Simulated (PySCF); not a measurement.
**M06-2X/aug-cc-pVDZ run of C4H8 (isobutene)**

Wanted: energy and one-electron properties of C4H8 (isobutene). 

The calculation is run with PySCF 2.14.0.

4 further runs of the same task are left out: 3 that didn't finish, 1 set aside as unsound or not needed.

### Step 1. Starting point

C4H8 has 12 atoms, charge 0, and is taken as a singlet. As SMILES, `C=C(C)C`. The shape is that of a PBE0-D4/def2-TZVP optimisation.

Bond lengths: C1–C2 1.329 Å, C2–C3 1.496 Å, C2–C4 1.496 Å, C1–H5 1.085 Å, C1–H6 1.085 Å, C3–H7 1.095 Å, C3–H8 1.091 Å, C3–H9 1.095 Å, C4–H10 1.095 Å, C4–H11 1.091 Å, C4–H12 1.095 Å. Some angles: C1–C2–C3 122.2°, C1–C2–C4 122.2°, C3–C2–C4 115.7°, C2–C1–H5 121.4°, C2–C1–H6 121.4°, C2–C3–H7 110.8°, C2–C3–H8 111.8°, C2–C3–H9 110.8°, C2–C4–H10 110.8°, C2–C4–H11 111.8°.

### Step 2. The charge distribution at M06-2X/aug-cc-pVDZ

Input file calc.py:

```python
# C=C(C)C
import numpy
from pyscf import gto, scf, dft, lo

mol = gto.M(
    atom=[
    ('C', (-0.574120, 1.411480, -0.250890)),
    ('C', (-0.080110, 0.196690, -0.034980)),
    ('C', (0.052960, -0.375770, 1.340390)),
    ('C', (0.379100, -0.686080, -1.151630)),
    ('H', (-0.665480, 1.815140, -1.253360)),
    ('H', (-0.904100, 2.041770, 0.567700)),
    ('H', (-0.516670, -1.306910, 1.430310)),
    ('H', (-0.299190, 0.318290, 2.104310)),
    ('H', (1.096630, -0.627710, 1.556930)),
    ('H', (-0.178340, -1.628870, -1.155760)),
    ('H', (0.254300, -0.208180, -2.123920)),
    ('H', (1.435040, -0.949860, -1.029100)),
],
    verbose=3,
    spin=0,
    max_memory=40,
    basis='aug-cc-pvdz',
)

calc0 = dft.RKS(mol, xc='m06-2x')
calc0.direct_scf_tol = 1e-13
calc0.max_cycle = 60
calc0.grids.level = 4
calc0.conv_tol = 1e-08
calc0.kernel()

energy = calc0.e_tot
print('Final energy', energy)
dip = calc0.dip_moment()
pop, q = calc0.mulliken_pop()
quad = calc0.quad_moment()
occ = calc0.mo_coeff[:, calc0.mo_occ > 0]
iaos = lo.vec_lowdin(lo.iao.iao(mol, occ), calc0.get_ovlp())
c = iaos.T @ calc0.get_ovlp() @ occ
pop_iao, q_iao = scf.hf.mulliken_pop(lo.iao.reference_mol(mol), (c * calc0.mo_occ[calc0.mo_occ > 0]) @ c.T, numpy.eye(c.shape[0]), verbose=0)
print('IAO charges', numpy.round(q_iao, 4))
```

The run is started by

```sh
$ OMP_NUM_THREADS=1 python calc.py
```

Q: Predict the results. Wanted: total energy; dipole moment; HOMO energy; LUMO energy; HOMO–LUMO gap.

Answer, from the run:

Level: M06-2X/aug-cc-pVDZ.

| quantity | value |
| --- | --- |
| total energy | -157.15407 Eh |
| dipole moment | 0.57 D |
| HOMO energy | -8.22 eV |
| LUMO energy | -0.07 eV |
| HOMO–LUMO gap | 8.15 eV |

**Reading.** Mulliken charges run from -0.70 on H5 to +1.10 on C1; in a basis this large or diffuse they mean little. Experiment gives 0.50 D for the dipole moment (NIST CCCBDB), so the computed value is 0.07 D (13 %) too high.

**Sources of the measured values.**

NIST CCCBDB quotes, for the gas: dipole moment 0.5 D.

Cost: the PySCF run behind this (12 atoms in its input) took 47 s of wall time on one thread of Intel Xeon 6975P-C (Granite Rapids). The host was shared with other jobs.
